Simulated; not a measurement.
**AlSiH2 (quartet): correlated methods under varied settings at distance Si1–Al2 = 3.944 Å**

Aim: run AlSiH2 (quartet) at one geometry under a spread of methods and options, and see what each costs and gives.

Method: the settings change from run to run; program: unnamed code, Gaussian basis.

36 further runs of the same task are left out: 14 for a known fault of the program, 14 that didn't finish, 8 set aside as unsound or not needed.

### Step 1. The system

The geometry derives from a PBE0/def2-TZVP stationary point (not a proven minimum). One bond is set to the value named and the two fragments are kept rigid.

4 atoms, charge 0, spin multiplicity 4.

Atoms are counted from 1 here; the program's logs count them from 0.

Bond lengths: Al2–H3 1.583 Å, Al2–H4 1.583 Å. Angles: H3–Al2–H4 125.2°.

### Step 2. CASSCF(5,8)/cc-pVDZ

in.yaml

```yaml
crystal:
  periodic: [false, false, false]
  atoms:
    - {symbol: Si, position_ang: [0.000000, 0.000000, 2.029236]}
    - {symbol: Al, position_ang: [0.000000, 0.000000, -1.914764]}
    - {symbol: H, position_ang: [0.000000, 1.405470, -2.643414]}
    - {symbol: H, position_ang: [0.000000, -1.405470, -2.643414]}
basis:
  gaussian: {orbitals: cc-pVDZ}
magnetization: {spin_polarized: false, initial_magnetization: 3}
correlation: {active_space: {window: {electrons: 5, orbitals: 8}, states: [{multiplicity: 4, weights: [1, 1]}, {multiplicity: 6, weights: [1]}]}}
accuracy: high
```

On the command line:

```sh
dft run in.yaml --threads 1 --pin off --events-out ev --progress --plain --max-ram 2393MiB
```

Log:

```text
Functional definition: HF
  name "HF"
  cite "Fock, Z. Phys. 61, 126 (1930) doi:10.1007/BF01340294"
  parent pbe
  exchange = exact_x
  correlation = 0
921 factors; integrals over basis functions are off by at most 3.4e-9 eV
mean field evaluation 1: about -14471.9845 eV, gradient 8.5e0 eV
mean field evaluation 2: about -14471.9876 eV, gradient 8.5e0 eV
mean field evaluation 4: about -14473.0967 eV, gradient 9.3e-1 eV
mean field evaluation 8: about -14473.1275 eV, gradient 3.5e-4 eV
mean field evaluation 16: about -14473.1275 eV, gradient 2.7e-8 eV
mean field evaluation 32: about -14472.5868 eV, gradient 4.1e-4 eV
mean field evaluation 64: about -14472.6076 eV, gradient 6.4e-1 eV
mean field evaluation 96: about -14472.6059 eV, gradient 2.0e-1 eV
mean field -14473.12745465 eV, -531.8776237201 hartree, gradient 2.9e-8 eV, S^2 3.750000; 13 other end points of the search recorded, 0 dependent functions left out
reference -14473.12745465 eV, -531.8776237201 hartree; 16, 13 occupied and 30, 33 virtual orbitals, 921 factors
state -14474.14408984 eV, -531.9149843743 hartree
state -14473.66777466 eV, -531.8974801144 hartree
state -14470.31970056 eV, -531.7744406606 hartree
1 active orbitals were swapped for others, from the solution at -14471.70471945 eV, -531.8253391662 hartree to that at -14472.71052169 eV, -531.8623017165 hartree; typed "places" are swapped only where nearly empty or full, and so, without "given_window_search", are "orbital_numbers", "shells" and a window whose orbitals a file names under [Active]
Total energy: -14472.71052169 eV, -531.8623017165 hartree
```

It took 17 s on 1 thread of Intel Xeon 6975P-C, shared host.

From the report: 560 determinants; active occupations (of the averaged states) 1.62, 1.00, 0.99, 0.68, 0.68, 0.01, 0.01, 0.01.

### Step 3. HF/def2-SVP

in.yaml

```yaml
crystal:
  periodic: [false, false, false]
  atoms:
    - {symbol: Si, position_ang: [0.000000, 0.000000, 2.029236]}
    - {symbol: Al, position_ang: [0.000000, 0.000000, -1.914764]}
    - {symbol: H, position_ang: [0.000000, 1.405470, -2.643414]}
    - {symbol: H, position_ang: [0.000000, -1.405470, -2.643414]}
basis:
  gaussian: {orbitals: def2-SVP}
magnetization: {spin_polarized: true, initial_magnetization: 3}
hamiltonian: {xc: hf}
accuracy: high
output: {orbitals: {seedname: orbitals}}
```

The command is unchanged.

Log:

```text
Functional definition: HF
  name "HF"
  cite "Fock, Z. Phys. 61, 126 (1930) doi:10.1007/BF01340294"
  parent pbe
  exchange = exact_x
  correlation = 0
786 factors; integrals over basis functions are off by at most 3.8e-9 eV
mean field evaluation 1: about -14467.1956 eV, gradient 7.5e0 eV
mean field evaluation 2: about -14467.1971 eV, gradient 7.5e0 eV
mean field evaluation 4: about -14468.3526 eV, gradient 1.3e0 eV
mean field evaluation 8: about -14468.4392 eV, gradient 4.0e-2 eV
mean field evaluation 16: about -14466.7707 eV, gradient 9.5e0 eV
mean field evaluation 32: about -14468.2415 eV, gradient 6.0e-1 eV
mean field evaluation 64: about -14467.9341 eV, gradient 6.7e-1 eV
mean field -14468.43928313 eV, -531.7053365946 hartree, gradient 1.8e-8 eV, S^2 3.761696; 4 other end points of the search recorded, 0 dependent functions left out
reference -14468.43928313 eV, -531.7053365946 hartree; 16, 13 occupied and 30, 33 virtual orbitals, 786 factors
Total energy: -14468.43928313 eV, -531.7053365946 hartree
```

Run time: 0.63 s. Hardware: 1 thread of Intel Xeon 6975P-C, shared host.

From the report: ⟨S²⟩ of the determinant 3.762 (pure quartet: 3.75).

### Step 4. CCSD(T) on UHF/cc-pVDZ

in.yaml: that of step 3 with these lines changed.

```diff
@@ -8,6 +8,5 @@
 basis:
-  gaussian: {orbitals: def2-SVP}
+  gaussian: {orbitals: cc-pVDZ}
 magnetization: {spin_polarized: true, initial_magnetization: 3}
-hamiltonian: {xc: hf}
+correlation: {method: ccsd_t, electrons: all}
 accuracy: high
-output: {orbitals: {seedname: orbitals}}
```

The command is unchanged.

Log (excerpt; [...] marks lines left out):

```text
Functional definition: HF
  name "HF"
  cite "Fock, Z. Phys. 61, 126 (1930) doi:10.1007/BF01340294"
  parent pbe
[...]
921 factors; integrals over basis functions are off by at most 3.4e-9 eV
[...]
mean field -14473.23307884 eV, -531.8815053375 hartree, gradient 9.8e-8 eV, S^2 3.763143; 17 other end points of the search recorded, 0 dependent functions left out
determinant -14473.23307884 eV, -531.8815053375 hartree, with singles and doubles -14477.36408025 eV, -532.0333168393 hartree
determinant -14472.73086773 eV, -531.8630494196 hartree, with singles and doubles -14476.85347049 eV, -532.0145522767 hartree
determinant -14472.71198698 eV, -531.8623555650 hartree, with singles and doubles -14476.83584437 eV, -532.0139045290 hartree
determinant -14471.61378945 eV, -531.8219975500 hartree, with singles and doubles -14475.84158979 eV, -531.9773663469 hartree
[...]
determinant -14471.14023719 eV, -531.8045948255 hartree, with singles and doubles -14475.43837193 eV, -531.9625483640 hartree
determinant -14470.91063139 eV, -531.7961569680 hartree, with singles and doubles -14475.70754949 eV, -531.9724404568 hartree
determinant -14473.23307884 eV, -531.8815053375 hartree, with singles and doubles -14477.36368716 eV, -532.0333023937 hartree
determinant -14472.73086773 eV, -531.8630494196 hartree, with singles and doubles -14476.85346031 eV, -532.0145519026 hartree
determinant -14472.71198698 eV, -531.8623555650 hartree, with singles and doubles -14476.83592673 eV, -532.0139075556 hartree
reference -14473.23307884 eV, -531.8815053375 hartree; 16, 13 occupied and 30, 33 virtual orbitals, 921 factors
second order -3.10544597 eV of doubles, -0.00000000 eV of singles
cycle   1  -4.13060310 eV  change    5.2e-6 eV  update   3.1e-6
[...]
cycle  13  -4.13060032 eV  change  -6.7e-10 eV  update   2.3e-9
perturbative correction -0.07685127 eV, -0.0028242321 hartree
Total energy: -14477.44053043 eV, -532.0361263315 hartree
```

Run time: 25 s. Hardware: 1 thread of Intel Xeon 6975P-C, shared host; peak memory 0.26 GiB.

From the report: ⟨S²⟩ of the determinant 3.763 (pure quartet: 3.75); correlation -4.2075 eV; T1 0.010; largest double amplitude 0.07.

### Step 5. BCCD(T) on UHF/STO-3G

in.yaml: that of step 4 with these lines changed.

```diff
@@ -8,5 +8,4 @@
 basis:
-  gaussian: {orbitals: cc-pVDZ}
+  gaussian: {orbitals: STO-3G, fitting: {mean_field: def2-universal-jkfit}}
 magnetization: {spin_polarized: true, initial_magnetization: 3}
-correlation: {method: ccsd_t, electrons: all}
-accuracy: high
+correlation: {method: bccd_t, electrons: outside_noble_gas}
```

Launched as before.

Log (excerpt; [...] marks lines left out):

```text
Functional definition: HF
  name "HF"
  cite "Fock, Z. Phys. 61, 126 (1930) doi:10.1007/BF01340294"
  parent pbe
[...]
292 factors; integrals over basis functions are off by at most 7.5e-3 eV
[...]
mean field -14300.59947148 eV, -525.5373372824 hartree, gradient 5.1e-7 eV, S^2 3.754712; 18 other end points of the search recorded, 0 dependent functions left out
determinant -14300.59947148 eV, -525.5373372824 hartree, with singles and doubles -14302.00124050 eV, -525.5888513437 hartree
determinant -14300.54026976 eV, -525.5351616594 hartree, with singles and doubles -14301.93714216 eV, -525.5864957733 hartree
determinant -14300.53096084 eV, -525.5348195629 hartree, with singles and doubles -14301.92866287 eV, -525.5861841651 hartree
determinant -14297.38911970 eV, -525.4193590306 hartree, with singles and doubles -14299.06071688 eV, -525.4807890940 hartree
[...]
determinant -14300.59947148 eV, -525.5373372824 hartree, with singles and doubles -14302.00141984 eV, -525.5888579343 hartree
determinant -14300.54026976 eV, -525.5351616594 hartree, with singles and doubles -14301.93745494 eV, -525.5865072678 hartree
determinant -14300.53096084 eV, -525.5348195629 hartree, with singles and doubles -14301.92900053 eV, -525.5861965738 hartree
10 core orbitals not correlated: weight in the atoms' cores, before any rotation towards them, 0.999 or more for the frozen orbitals, at most 0.000 for the correlated occupied ones
reference -14300.59947148 eV, -525.5373372824 hartree; 6, 3 occupied and 4, 7 virtual orbitals, 292 factors
second order -0.85502112 eV of doubles, -0.00000000 eV of singles
cycle   1  -1.40243175 eV  change   -4.8e-4 eV  update   2.6e-3
[...]
cycle   6  -1.40106190 eV  change   -8.9e-7 eV  update   5.1e-6
perturbative correction -0.01091493 eV, -0.0004011163 hartree
Total energy: -14302.01144831 eV, -525.5892264738 hartree
```

Run time: 0.96 s. Hardware: 1 thread of Intel Xeon 6975P-C, shared host.

From the report: ⟨S²⟩ of the determinant 3.755 (pure quartet: 3.75); correlation -1.4120 eV; largest double amplitude 0.10.

### Step 6. BCCD/6-31++G**

in.yaml: that of step 5 with these lines changed.

```diff
@@ -8,4 +8,6 @@
 basis:
-  gaussian: {orbitals: STO-3G, fitting: {mean_field: def2-universal-jkfit}}
+  gaussian: {orbitals: "6-31++G**"}
 magnetization: {spin_polarized: true, initial_magnetization: 3}
-correlation: {method: bccd_t, electrons: outside_noble_gas}
+hamiltonian: {xc: {name: r2SCAN}}
+correlation: {method: bccd, electrons: outside_noble_gas}
+output: {forces: true}
```

Launched as before.

Log (excerpt; [...] marks lines left out):

```text
Functional definition: r2SCAN
  name "r2SCAN"
  cite "Furness, Kaplan, Ning, Perdew & Sun, J. Phys. Chem. Lett. 11, 8208 (2020) doi:10.1021/acs.jpclett.0c02405"
  cite "Furness, Kaplan, Ning, Perdew & Sun, J. Phys. Chem. Lett. 11, 9248 (2020) doi:10.1021/acs.jpclett.0c03077"
  parent r2scan
[...]
484 factors; integrals over basis functions are off by at most 1.1e-3 eV
[...]
mean field -14499.62278557 eV, -532.8513091724 hartree, gradient 4.2e-6 eV, S^2 3.755104; 13 other end points of the search recorded, 0 dependent functions left out
10 core orbitals not correlated: weight in the atoms' cores, before any rotation towards them, 1.000 or more for the frozen orbitals, at most 0.000 for the correlated occupied ones
reference -14471.97434404 eV, -531.8352476871 hartree; 6, 3 occupied and 42, 45 virtual orbitals, 484 factors
second order -2.81693714 eV of doubles, -0.18702247 eV of singles
cycle   1  -3.58045731 eV  change   -5.7e-1 eV  update   6.8e-2
[...]
cycle  17  -3.83392203 eV  change   -1.8e-7 eV  update   2.5e-7
[...]
Total energy: -14475.80826607 eV, -531.9761417230 hartree
Atom 0 at     0.000000     0.000000     2.029236 Å, force     0.000000    -0.000000    -0.414641 eV/Å
Atom 1 at     0.000000     0.000000    -1.914764 Å, force     0.000000     0.000000     0.549751 eV/Å
Atom 2 at     0.000000     1.405470    -2.643414 Å, force     0.000000    -0.024784    -0.067555 eV/Å
Atom 3 at     0.000000    -1.405470    -2.643414 Å, force     0.000000     0.024784    -0.067555 eV/Å
Dipole moment:     0.000000     0.000000    -0.262196 e Å
```

Wall time 15 s (1 thread of Intel Xeon 6975P-C, shared host); peak memory 0.26 GiB.

From the report: ⟨S²⟩ of the determinant 3.755 (pure quartet: 3.75); correlation -3.8339 eV; largest double amplitude 0.05.

### Step 7. BCCD(T) on ROHF/cc-pVDZ

in.yaml

```yaml
crystal:
  periodic: [false, false, false]
  atoms:
    - {symbol: Si, position_ang: [0.000000, 0.000000, 2.029236]}
    - {symbol: Al, position_ang: [0.000000, 0.000000, -1.914764]}
    - {symbol: H, position_ang: [0.000000, 1.405470, -2.643414]}
    - {symbol: H, position_ang: [0.000000, -1.405470, -2.643414]}
basis:
  gaussian: {orbitals: cc-pVDZ}
magnetization: {spin_polarized: false, initial_magnetization: 3}
correlation: {method: bccd_t, electrons: outside_noble_gas}
accuracy: high
```

Launched as before.

Log (excerpt; [...] marks lines left out):

```text
Functional definition: HF
  name "HF"
  cite "Fock, Z. Phys. 61, 126 (1930) doi:10.1007/BF01340294"
  parent pbe
[...]
921 factors; integrals over basis functions are off by at most 3.4e-9 eV
[...]
mean field -14473.12745465 eV, -531.8776237201 hartree, gradient 2.9e-8 eV, S^2 3.750000; 16 other end points of the search recorded, 0 dependent functions left out
[...]
determinant -14473.12745465 eV, -531.8776237201 hartree, with singles and doubles -14477.09337581 eV, -532.0233686347 hartree
determinant -14472.60634650 eV, -531.8584733491 hartree, with singles and doubles -14476.58169002 eV, -532.0045645286 hartree
determinant -14472.58678782 eV, -531.8577545807 hartree, with singles and doubles -14476.56401076 eV, -532.0039148279 hartree
determinant -14471.30303820 eV, -531.8105776523 hartree, with singles and doubles -14475.51429573 eV, -531.9653385121 hartree
[...]
determinant -14473.12745465 eV, -531.8776237201 hartree, with singles and doubles -14477.09315643 eV, -532.0233605727 hartree
determinant -14472.60634650 eV, -531.8584733491 hartree, with singles and doubles -14476.58183304 eV, -532.0045697847 hartree
determinant -14472.58678782 eV, -531.8577545807 hartree, with singles and doubles -14476.56433715 eV, -532.0039268226 hartree
10 core orbitals not correlated: weight in the atoms' cores, before any rotation towards them, 1.000 or more for the frozen orbitals, at most 0.000 for the correlated occupied ones
reference -14473.12745465 eV, -531.8776237201 hartree; 6, 3 occupied and 30, 33 virtual orbitals, 921 factors
second order -2.86318008 eV of doubles, -0.06298808 eV of singles
cycle   1  -3.96707617 eV  change   -1.4e-3 eV  update   3.4e-3
[...]
cycle  24  -3.96421836 eV  change  -1.3e-10 eV  update  6.6e-10
perturbative correction -0.07229222 eV, -0.0026566901 hartree
Total energy: -14477.16396522 eV, -532.0259627477 hartree
```

It took 8 s on 1 thread of Intel Xeon 6975P-C, shared host.

From the report: correlation -4.0365 eV; largest double amplitude 0.07.

### Step 8. The runs in one table

Where basis and cores are those of an earlier UCCSDT(Q)/cc-pVDZ run (-14477.1967 eV), and the state is the same kind, the miss against it is given.

| level | correlated | functions | energy (eV) | from UCCSDT(Q) (meV) | time |
| --- | --- | --- | --- | --- | --- |
| CASSCF(5,8)/cc-pVDZ (mean of several states) |  | 46 | -14472.7105 |  | 17 s |
| HF/def2-SVP |  | 46 | -14468.4393 |  | 0.63 s |
| CCSD(T) on UHF/cc-pVDZ | all | 46 | -14477.4405 |  | 25 s |
| BCCD(T) on UHF/STO-3G | outside noble gas | 20 | -14302.0114 |  | 0.96 s |
| BCCD/6-31++G** (on r2SCAN orbitals) | outside noble gas | 58 | -14475.8083 |  | 15 s |
| BCCD(T) on ROHF/cc-pVDZ | outside noble gas | 46 | -14477.1640 | 32.8 | 8 s |

### Step 9. Summary of results

| quantity | value |
| --- | --- |
| runs | 6 |
| quickest | HF/def2-SVP, 0.63 s |
| slowest | CCSD(T) on UHF/cc-pVDZ, 25 s |

Total energies in different bases, with other cores or another treatment of relativity can't be set against each other. CCSD(T) on UHF/cc-pVDZ took 39 times as long as HF/def2-SVP; the jobs differ in more than the method.
